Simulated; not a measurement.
# CHAl (singlet): trial inputs and their diagnosis at scale of all distances = 0.873

2 inputs are run for CHAl (singlet) as typed; the log has to tell whether the result can be used and what must change.

The runs use an electronic-structure code, Gaussian basis; the settings change from run to run.

15 further runs of the same task are left out: 1 for a known fault of the program, 11 that didn't finish, 3 set aside as unsound or not needed.

### 1 The system

The geometry derives from a PBE0/def2-TZVP stationary point (not a proven minimum). All distances are scaled together.

3 atoms, charge 0, spin multiplicity 1.

Atoms are counted from 1 here; the program's logs count them from 0.

Bond lengths: Al1–C2 1.615 Å, C2–H3 0.957 Å. Angles: Al1–C2–H3 134.6°.

As a file:

```xyz
3
charge 0, multiplicity 1
Al    0.0000    0.0294    0.5422
C     0.0000   -0.1090   -1.0674
H     0.0000    0.5123   -1.7948
```

### 2 Try 1

The input, in.yaml:

```yaml
crystal:
  periodic: [false, false, false]
  atoms:
    - {symbol: Al, position_ang: [0.000000, 0.029404, 0.542175]}
    - {symbol: C, position_ang: [0.000000, -0.109045, -1.067355]}
    - {symbol: H, position_ang: [0.000000, 0.512266, -1.794783]}
basis:
  gaussian: {orbitals: STO-3G}
magnetization: {spin_polarized: false}
correlation: {method: mp2, frozen_orbitals: {Al: 20}}
accuracy: high
```

Launch:

```sh
> dft run in.yaml --threads 1 --pin off --events-out ev --progress --plain --max-ram 2393MiB
```

Standard output:

```text
Functional definition: HF
  name "HF"
  cite "Fock, Z. Phys. 61, 126 (1930) doi:10.1007/BF01340294"
  parent pbe
  exchange = exact_x
  correlation = 0
Error: "frozen_orbitals" has no count for C
```

Run time: 0.03 s. Hardware: 1 thread of Arm Neoverse V1, shared host.

**Diagnosis.** The run was refused. The frozen-orbital counts are incomplete or too large. To mend it, leave frozen_orbitals out, or give each element a count that its core has.

### 3 Try 2

The input, in.yaml:

```yaml
crystal:
  periodic: [false, false, false]
  atoms:
    - {symbol: Al, position_ang: [0.000000, 0.029404, 0.542175]}
    - {symbol: C, position_ang: [0.000000, -0.109045, -1.067355]}
    - {symbol: H, position_ang: [0.000000, 0.512266, -1.794783]}
basis:
  gaussian: {orbitals: cc-pVDZ}
correlation: {active_space: {ras: {orbitals: [4, 0, 27], electrons: 28, max_holes: 2, max_particles: 2}, fixed_orbitals: true}}
accuracy: high
```

Same command.

Standard output:

```text
Functional definition: HF
  name "HF"
  cite "Fock, Z. Phys. 61, 126 (1930) doi:10.1007/BF01340294"
  parent pbe
  exchange = exact_x
  correlation = 0
747 factors; integrals over basis functions are off by at most 3.1e-9 eV
mean field evaluation 1: about -7615.4964 eV, gradient 4.0e1 eV
mean field evaluation 2: about -7615.5016 eV, gradient 4.0e1 eV
mean field evaluation 4: about -7621.9863 eV, gradient 4.4e0 eV
mean field evaluation 8: about -7622.6002 eV, gradient 1.2e-1 eV
mean field evaluation 16: about -7618.6271 eV, gradient 2.4e1 eV
mean field evaluation 32: about -7622.5995 eV, gradient 1.6e-1 eV
mean field -7622.60003041 eV, -280.1253843335 hartree, gradient 1.2e-8 eV, S^2 0.000000; 7 other end points of the search recorded, 0 dependent functions left out
reference -7622.60003041 eV, -280.1253843335 hartree; 10, 10 occupied and 27, 27 virtual orbitals, 747 factors
Error: 28 electrons in 31 orbitals form no window around the highest filled level of the reference
```

Wall time 0.54 s (1 thread of Arm Neoverse V1, shared host).

What is wrong: The run stopped with an error. The electron count of the restricted space is wrong. Fix: count the correlated electrons again.

### 4 How the runs ended

```
try              level                ended                                                  cause    time
  1  MP2 on RHF/STO-3G              refused  the frozen-orbital counts are incomplete or too large  0.03 s
  2       CISD/cc-pVDZ  stopped by an error    the electron count of the restricted space is wrong  0.54 s
```

1 refused, 1 stopped by an error.
